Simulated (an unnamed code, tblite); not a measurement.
# The cluster Cr₂B₂: spin states and exact exchange

Aim: set other spin states of the cluster Cr₂B₂ against its singlet, on many levels of theory.

Method: as each input shows; program: unnamed code, Gaussian basis.

The runs, in order: triplet, relaxed (GFN1-xTB, GFN2-xTB, PBE0-D4/def2-TZVP, PBE-D4/def2-TZVP, r2SCAN-D4/def2-TZVP, B3LYP-D4/def2-TZVP, BHLYP-D4/def2-TZVP, BLYP-D4/def2-TZVP, ωB97M-V/def2-TZVP, ωB97X-V/def2-TZVP, HF/STO-3G, RPA/def2-TZVP); quintet, relaxed (GFN1-xTB, GFN2-xTB, PBE0-D4/def2-TZVP, PBE-D4/def2-TZVP, r2SCAN-D4/def2-TZVP, B3LYP-D4/def2-TZVP, BHLYP-D4/def2-TZVP, BLYP-D4/def2-TZVP, ωB97M-V/def2-TZVP, ωB97X-V/def2-TZVP, HF/STO-3G, RPA/def2-TZVP); broken-symmetry singlet, at the geometry of the singlet (PBE0-D4/def2-TZVP, PBE-D4/def2-TZVP, r2SCAN-D4/def2-TZVP); the singlet's energies come from earlier runs.

## 1. The geometry

The geometry is that of the singlet, from an earlier relaxation (r2SCAN-D4/def2-SVP). At that level it is the lowest of the isomers that a small search found.

4 atoms, charge 0, spin multiplicity 1.

Atoms are counted from 1 here; the program's logs count them from 0.

Bond lengths: Cr1–B3 1.963 Å, Cr1–B4 1.963 Å, Cr2–B3 1.963 Å, Cr2–B4 1.963 Å, B3–B4 1.595 Å. Angles: B3–Cr1–B4 47.9°, B3–Cr2–B4 47.9°, Cr1–B3–Cr2 56.4°, Cr1–B3–B4 66.0°, Cr2–B3–B4 66.0°, Cr1–B4–Cr2 56.4°, Cr1–B4–B3 66.0°, Cr2–B4–B3 66.0°.

No spin-orbit coupling is included.

## 2. Relaxing the triplet

in.yaml

```yaml
crystal:
  periodic: [false, false, false]
  atoms:
    - {symbol: Cr, position_ang: [0.312531, 1.149653, 0.178085]}
    - {symbol: Cr, position_ang: [0.220368, -0.114676, -1.178715]}
    - {symbol: B, position_ang: [-1.013483, -0.289333, 0.338468]}
    - {symbol: B, position_ang: [0.480594, -0.745644, 0.662172]}
basis:
  gaussian: {orbitals: def2-SVP}
magnetization: {spin_polarized: true, initial_magnetization: 2}
hamiltonian: {xc: r2scan, dispersion: d4}
scf: {omitted_lower_state_checks: [starts]}
output: {orbitals: {seedname: orbitals}}
relax: {f_tol: 0.02, max_steps: 100}
```

Run with:

```
$ dft run in.yaml --threads 4 --pin off --events-out ev --progress --plain --max-ram 3916MiB
```

The program printed, shortened:

```text
Functional definition: r2SCAN
  name "r2SCAN"
  cite "Furness, Kaplan, Ning, Perdew & Sun, J. Phys. Chem. Lett. 11, 8208 (2020) doi:10.1021/acs.jpclett.0c02405"
  cite "Furness, Kaplan, Ning, Perdew & Sun, J. Phys. Chem. Lett. 11, 9248 (2020) doi:10.1021/acs.jpclett.0c03077"
  parent r2scan
[...]
1102 factors; their error is unknown
[...]
mean field -58178.65829069 eV, -2138.0262572720 hartree, gradient 1.4e-7 eV, S^2 3.072375; 0 other end points of the search recorded, 0 dependent functions left out
[...]
reference -58178.65831284 eV, -2138.0262580858 hartree; 30, 28 occupied and 60, 62 virtual orbitals, 1102 factors
WARN: the results are in doubt because the forces break the atoms' symmetry
[...]
1102 factors; their error is unknown
mean field -58180.30260676 eV, -2138.0866847730 hartree, gradient 2.1e-5 eV, S^2 5.475504; 0 other end points of the search recorded, 0 dependent functions left out
[...]
reference -58180.30263794 eV, -2138.0866859188 hartree; 30, 28 occupied and 60, 62 virtual orbitals, 1102 factors
Total energy: -58180.33075649 eV, -2138.0877192565 hartree
Atom 0 at     0.214654     1.532720     1.234017 Å, force    -0.000234    -0.000167    -0.000245 eV/Å
Atom 1 at    -0.198071    -1.413838    -1.137958 Å, force     0.000374    -0.000139     0.000104 eV/Å
Atom 2 at    -0.761576     0.212662    -0.255069 Å, force     0.000114     0.000663     0.000542 eV/Å
Atom 3 at     0.745003    -0.331544     0.159020 Å, force    -0.000254    -0.000358    -0.000401 eV/Å
Dipole moment:     0.015970     0.114719     0.092692 e Å
Checks for a lower state left out: starts
```

Run time: 3.5 min. Hardware: 4 threads of Arm Neoverse V1, shared host.

Relaxation path:

| step | energy from step 1 (eV) | largest force component (eV/Å) |
| --- | --- | --- |
| 1 | 0.0000 | 2.1104 |
| 2 | -0.1561 | 1.2521 |
| 3 | -0.2448 | 0.2803 |
| 4 | -0.2630 | 1.2457 |
| 5 | -0.3468 | 1.0215 |
| 6 | -0.8463 | 1.4125 |
| 7 | -1.0235 | 1.3048 |
| 8 | -1.2938 | 0.8489 |
| 9 | -1.3089 | 0.5481 |
| 10 | -1.3332 | 0.3682 |
| 11 | -1.3530 | 0.1397 |
| 12 | -1.3599 | 0.0512 |
| 13 | -1.3853 | 0.2664 |
| 14 | -1.4489 | 0.4195 |
| 15 | -1.5264 | 0.5352 |
| 16 | -1.6032 | 0.5459 |
| 17 | -1.6309 | 0.2383 |
| 18 | -1.6428 | 0.1434 |
| 19 | -1.6441 | 0.0737 |
| 20 | -1.6446 | 0.0274 |
| 21 | -1.6446 | 0.0158 |
| 22 | -1.6447 | 0.0007 |

The force was under the threshold of 0.02 eV/Å already at step 21, but the program went on to step 22.

Distances of close pairs at the start and the end, largest changes first:

```csv
bond,before (Å),after (Å),change (Å)
Cr1–Cr2,1.857,3.805,+1.948
Cr1–B3,1.963,2.217,+0.253
Cr1–B4,1.963,2.216,+0.253
B3–B4,1.595,1.655,+0.059
Cr2–B3,1.963,1.935,-0.029
Cr2–B4,1.963,1.935,-0.029
```

## 3. Triplet, first pass, PBE0-D4/def2-SVP

start.molden holds the orbitals of an earlier run on this state, given as this run's starting guess.

in.yaml

```yaml
crystal:
  periodic: [false, false, false]
  atoms:
    - {symbol: Cr, position_ang: [0.214654, 1.532720, 1.234017]}
    - {symbol: Cr, position_ang: [-0.198071, -1.413838, -1.137958]}
    - {symbol: B, position_ang: [-0.761576, 0.212662, -0.255069]}
    - {symbol: B, position_ang: [0.745003, -0.331544, 0.159020]}
basis:
  gaussian: {orbitals: def2-SVP, initial_orbitals: start.molden}
magnetization: {spin_polarized: true, initial_magnetization: 2}
hamiltonian: {xc: pbe0, dispersion: d4}
output: {orbitals: {seedname: orbitals}}
```

The command is unchanged.

The program printed, shortened:

```text
Functional definition: PBE0
  name "PBE0"
  cite "Adamo & Barone, J. Chem. Phys. 110, 6158 (1999) doi:10.1063/1.478522"
  cite "Perdew, Burke & Ernzerhof, Phys. Rev. Lett. 77, 3865 (1996) doi:10.1103/PhysRevLett.77.3865"
  parent pbe
[...]
999 factors; integrals over basis functions are off by at most 7.5e-4 eV
[...]
mean field -58168.39141077 eV, -2137.6489563939 hartree, gradient 2.3e-5 eV, S^2 5.779698; 13 other end points of the search recorded, 0 dependent functions left out
reference -58168.39145417 eV, -2137.6489579887 hartree; 30, 28 occupied and 60, 62 virtual orbitals, 999 factors
Total energy: -58168.51680139 eV, -2137.6535644143 hartree
```

It took 17 s on 4 threads of Arm Neoverse V1, shared host.

From the report: HOMO -4.57 eV, LUMO -2.02 eV (over both spins); ⟨S²⟩ 5.780 (pure: 2.00); the next solution that the search met lies 1.123 eV higher. Doubts: spin contamination.

## 4. Triplet, GFN1-xTB

Tight binding, by tblite at 300 K electronic temperature and without a spin-polarisation term:

```python
tblite.interface.Calculator('GFN1-xTB', numbers, positions, charge=0, uhf=2).singlepoint()
```

Energy -170.0521 eV.

## 5. Triplet, GFN2-xTB

Tight binding, by tblite at 300 K electronic temperature and without a spin-polarisation term:

```python
tblite.interface.Calculator('GFN2-xTB', numbers, positions, charge=0, uhf=2).singlepoint()
```

Energy -163.8775 eV.

## 6. Triplet, PBE0-D4/def2-TZVP

Edit in.yaml of step 3 so:

```diff
@@ -8,5 +8,6 @@
 basis:
-  gaussian: {orbitals: def2-SVP, initial_orbitals: start.molden}
+  gaussian: {orbitals: def2-TZVP, initial_orbitals: start.molden}
 magnetization: {spin_polarized: true, initial_magnetization: 2}
 hamiltonian: {xc: pbe0, dispersion: d4}
+scf: {omitted_lower_state_checks: [starts]}
 output: {orbitals: {seedname: orbitals}}
```

The command is unchanged.

The program printed, shortened:

```text
Functional definition: PBE0
  name "PBE0"
  cite "Adamo & Barone, J. Chem. Phys. 110, 6158 (1999) doi:10.1063/1.478522"
  cite "Perdew, Burke & Ernzerhof, Phys. Rev. Lett. 77, 3865 (1996) doi:10.1103/PhysRevLett.77.3865"
  parent pbe
[...]
1316 factors; their error is unknown
[...]
mean field -58177.59945932 eV, -2137.9873459368 hartree, gradient 2.8e-5 eV, S^2 5.768963; 0 other end points of the search recorded, 0 dependent functions left out
reference -58177.59949241 eV, -2137.9873471528 hartree; 30, 28 occupied and 122, 124 virtual orbitals, 1316 factors
Total energy: -58177.72483964 eV, -2137.9919535785 hartree
Checks for a lower state left out: starts
```

Wall time 5.5 s (4 threads of Arm Neoverse V1, shared host).

From the report: HOMO -4.70 eV, LUMO -2.27 eV (over both spins); ⟨S²⟩ 5.769 (pure: 2.00). Doubts: spin contamination.

## 7. Triplet, PBE-D4/def2-TZVP

Edit in.yaml of step 6 so:

```diff
@@ -10,3 +10,3 @@
 magnetization: {spin_polarized: true, initial_magnetization: 2}
-hamiltonian: {xc: pbe0, dispersion: d4}
+hamiltonian: {xc: pbe, dispersion: d4}
 scf: {omitted_lower_state_checks: [starts]}
```

Launched as before.

The program printed, shortened:

```text
Functional definition: PBE
  name "PBE"
  cite "Perdew, Burke & Ernzerhof, Phys. Rev. Lett. 77, 3865 (1996) doi:10.1103/PhysRevLett.77.3865"
  parent pbe
[...]
1196 factors; their error is unknown
[...]
mean field -58177.35619401 eV, -2137.9784061014 hartree, gradient 2.7e-5 eV, S^2 4.909353; 0 other end points of the search recorded, 0 dependent functions left out
reference -58177.35623678 eV, -2137.9784076734 hartree; 30, 28 occupied and 122, 124 virtual orbitals, 1196 factors
Total energy: -58177.50462154 eV, -2137.9838607125 hartree
Checks for a lower state left out: starts
```

It took 3.2 s on 4 threads of Arm Neoverse V1, shared host.

Report: HOMO -3.87 eV, LUMO -3.19 eV (over both spins); ⟨S²⟩ 4.909 (pure: 2.00). Doubts: spin contamination.

## 8. Triplet, r2SCAN-D4/def2-TZVP

Edit in.yaml of step 7 so:

```diff
@@ -10,3 +10,3 @@
 magnetization: {spin_polarized: true, initial_magnetization: 2}
-hamiltonian: {xc: pbe, dispersion: d4}
+hamiltonian: {xc: r2scan, dispersion: d4}
 scf: {omitted_lower_state_checks: [starts]}
```

Same command.

The program printed, shortened:

```text
Functional definition: r2SCAN
  name "r2SCAN"
  cite "Furness, Kaplan, Ning, Perdew & Sun, J. Phys. Chem. Lett. 11, 8208 (2020) doi:10.1021/acs.jpclett.0c02405"
  cite "Furness, Kaplan, Ning, Perdew & Sun, J. Phys. Chem. Lett. 11, 9248 (2020) doi:10.1021/acs.jpclett.0c03077"
  parent r2scan
[...]
1196 factors; their error is unknown
[...]
mean field -58189.48364748 eV, -2138.4240817963 hartree, gradient 3.1e-5 eV, S^2 5.489125; 0 other end points of the search recorded, 0 dependent functions left out
reference -58189.48367295 eV, -2138.4240827324 hartree; 30, 28 occupied and 122, 124 virtual orbitals, 1196 factors
Total energy: -58189.51179151 eV, -2138.4251160701 hartree
Checks for a lower state left out: starts
```

Run time: 8.5 s. Hardware: 4 threads of Arm Neoverse V1, shared host.

HOMO -3.90 eV, LUMO -3.10 eV (over both spins); ⟨S²⟩ 5.489 (pure: 2.00). Doubts: spin contamination.

## 9. Triplet, B3LYP-D4/def2-TZVP

Edit in.yaml of step 8 so:

```diff
@@ -10,3 +10,3 @@
 magnetization: {spin_polarized: true, initial_magnetization: 2}
-hamiltonian: {xc: r2scan, dispersion: d4}
+hamiltonian: {xc: {name: B3LYP}, dispersion: d4}
 scf: {omitted_lower_state_checks: [starts]}
```

Same command.

The program printed, shortened:

```text
Functional definition: B3LYP
  name "B3LYP"
  cite "Stephens, Devlin, Chabalowski & Frisch, J. Phys. Chem. 98, 11623 (1994) doi:10.1021/j100096a001"
  cite "Becke, Phys. Rev. A 38, 3098 (1988) doi:10.1103/PhysRevA.38.3098"
  cite "Lee, Yang & Parr, Phys. Rev. B 37, 785 (1988) doi:10.1103/PhysRevB.37.785"
  cite "Vosko, Wilk & Nusair, Can. J. Phys. 58, 1200 (1980) doi:10.1139/p80-159"
[...]
1310 factors; their error is unknown
[...]
mean field -58192.11129837 eV, -2138.5206461855 hartree, gradient 1.9e-5 eV, S^2 5.479631; 0 other end points of the search recorded, 0 dependent functions left out
reference -58192.11150916 eV, -2138.5206539319 hartree; 30, 28 occupied and 122, 124 virtual orbitals, 1310 factors
Total energy: -58192.36134200 eV, -2138.5298351191 hartree
Checks for a lower state left out: starts
```

Wall time 5 s (4 threads of Arm Neoverse V1, shared host).

HOMO -4.57 eV, LUMO -2.50 eV (over both spins); ⟨S²⟩ 5.480 (pure: 2.00). Doubts: spin contamination.

## 10. Triplet, BHLYP-D4/def2-TZVP

Edit in.yaml of step 9 so:

```diff
@@ -10,3 +10,3 @@
 magnetization: {spin_polarized: true, initial_magnetization: 2}
-hamiltonian: {xc: {name: B3LYP}, dispersion: d4}
+hamiltonian: {xc: {name: BHLYP}, dispersion: d4}
 scf: {omitted_lower_state_checks: [starts]}
```

Same command.

The program printed, shortened:

```text
Functional definition: BHLYP
  name "BHLYP"
  cite "Becke, J. Chem. Phys. 98, 1372 (1993) doi:10.1063/1.464304"
  cite "Becke, Phys. Rev. A 38, 3098 (1988) doi:10.1103/PhysRevA.38.3098"
  cite "Lee, Yang & Parr, Phys. Rev. B 37, 785 (1988) doi:10.1103/PhysRevB.37.785"
[...]
1518 factors; their error is unknown
[...]
mean field -58187.40150769 eV, -2138.3475645702 hartree, gradient 3.3e-5 eV, S^2 6.138235; 0 other end points of the search recorded, 0 dependent functions left out
reference -58187.40165055 eV, -2138.3475698202 hartree; 30, 28 occupied and 122, 124 virtual orbitals, 1518 factors
Total energy: -58187.64610208 eV, -2138.3565532484 hartree
Checks for a lower state left out: starts
```

Run time: 9.5 s. Hardware: 4 threads of Arm Neoverse V1, shared host; peak memory 0.56 GiB.

Report: HOMO -5.62 eV, LUMO -1.41 eV (over both spins); ⟨S²⟩ 6.138 (pure: 2.00). Doubts: spin contamination.

## 11. Triplet, BLYP-D4/def2-TZVP

Edit in.yaml of step 10 so:

```diff
@@ -10,3 +10,3 @@
 magnetization: {spin_polarized: true, initial_magnetization: 2}
-hamiltonian: {xc: {name: BHLYP}, dispersion: d4}
+hamiltonian: {xc: {name: BLYP}, dispersion: d4}
 scf: {omitted_lower_state_checks: [starts]}
```

The command is unchanged.

The program printed, shortened:

```text
Functional definition: BLYP
  name "BLYP"
  cite "Becke, Phys. Rev. A 38, 3098 (1988) doi:10.1103/PhysRevA.38.3098"
  cite "Lee, Yang & Parr, Phys. Rev. B 37, 785 (1988) doi:10.1103/PhysRevB.37.785"
[...]
1196 factors; their error is unknown
[...]
mean field -58193.45457019 eV, -2138.5700105141 hartree, gradient 2.5e-5 eV, S^2 4.760068; 0 other end points of the search recorded, 0 dependent functions left out
reference -58193.45484633 eV, -2138.5700206622 hartree; 30, 28 occupied and 122, 124 virtual orbitals, 1196 factors
Total energy: -58193.77444481 eV, -2138.5817656896 hartree
Checks for a lower state left out: starts
```

Wall time 3.4 s (4 threads of Arm Neoverse V1, shared host).

HOMO -3.79 eV, LUMO -3.03 eV (over both spins); ⟨S²⟩ 4.760 (pure: 2.00). Doubts: spin contamination.

## 12. Triplet, ωB97M-V/def2-TZVP

Edit in.yaml of step 11 so:

```diff
@@ -10,3 +10,3 @@
 magnetization: {spin_polarized: true, initial_magnetization: 2}
-hamiltonian: {xc: {name: BLYP}, dispersion: d4}
+hamiltonian: {xc: {name: wB97M-V}}
 scf: {omitted_lower_state_checks: [starts]}
```

Launched as before.

The program printed, shortened:

```text
Functional definition: wB97M-V
  name "wB97M-V"
  cite "Mardirossian & Head-Gordon, J. Chem. Phys. 144, 214110 (2016) doi:10.1063/1.4952647"
  cite "Becke, J. Chem. Phys. 107, 8554 (1997) doi:10.1063/1.475007"
  cite "Vydrov & Van Voorhis, J. Chem. Phys. 133, 244103 (2010) doi:10.1063/1.3521275"
  # Of w^i u^j: cxij and so on, Table III.
[...]
  gx(w, u) = 1 - cx + cx01*u + cx10*w
[...]
1256 factors; their error is unknown
281 factors; integrals over basis functions are off by at most 2.2e-5 eV
[...]
mean field -58186.15600746 eV, -2138.3017932812 hartree, gradient 2.1e-5 eV, S^2 5.724360; 0 other end points of the search recorded, 0 dependent functions left out
reference -58186.15605412 eV, -2138.3017949958 hartree; 30, 28 occupied and 122, 124 virtual orbitals, 1256 factors
Total energy: -58186.15605412 eV, -2138.3017949958 hartree
Checks for a lower state left out: starts
```

Run time: 23 s. Hardware: 4 threads of Arm Neoverse V1, shared host; peak memory 0.79 GiB.

From the report: HOMO -6.61 eV, LUMO -0.92 eV (over both spins); ⟨S²⟩ 5.724 (pure: 2.00). Doubts: spin contamination.

## 13. Triplet, ωB97X-V/def2-TZVP

Edit in.yaml of step 12 so:

```diff
@@ -10,3 +10,3 @@
 magnetization: {spin_polarized: true, initial_magnetization: 2}
-hamiltonian: {xc: {name: wB97M-V}}
+hamiltonian: {xc: {name: wB97X-V}}
 scf: {omitted_lower_state_checks: [starts]}
```

The command is unchanged.

The program printed, shortened:

```text
Functional definition: wB97X-V
  name "wB97X-V"
  cite "Mardirossian & Head-Gordon, Phys. Chem. Chem. Phys. 16, 9904 (2014) doi:10.1039/C3CP54374A"
  cite "Becke, J. Chem. Phys. 107, 8554 (1997) doi:10.1063/1.475007"
  cite "Vydrov & Van Voorhis, J. Chem. Phys. 133, 244103 (2010) doi:10.1063/1.3521275"
[...]
      + integral(e_c_pw_opposite_spin*poly(b97_u_opposite, cos0, cos1)) + vv10(b, c)
[...]
1280 factors; their error is unknown
281 factors; integrals over basis functions are off by at most 2.2e-5 eV
[...]
mean field -58181.94823372 eV, -2138.1471604484 hartree, gradient 2.3e-5 eV, S^2 5.720166; 0 other end points of the search recorded, 0 dependent functions left out
reference -58181.94823331 eV, -2138.1471604334 hartree; 30, 28 occupied and 122, 124 virtual orbitals, 1280 factors
Total energy: -58181.94823331 eV, -2138.1471604334 hartree
Checks for a lower state left out: starts
```

Run time: 19 s. Hardware: 4 threads of Arm Neoverse V1, shared host; peak memory 0.73 GiB.

Report: HOMO -6.67 eV, LUMO -0.39 eV (over both spins); ⟨S²⟩ 5.720 (pure: 2.00). Doubts: spin contamination.

(Continued in part 2 of 3.)
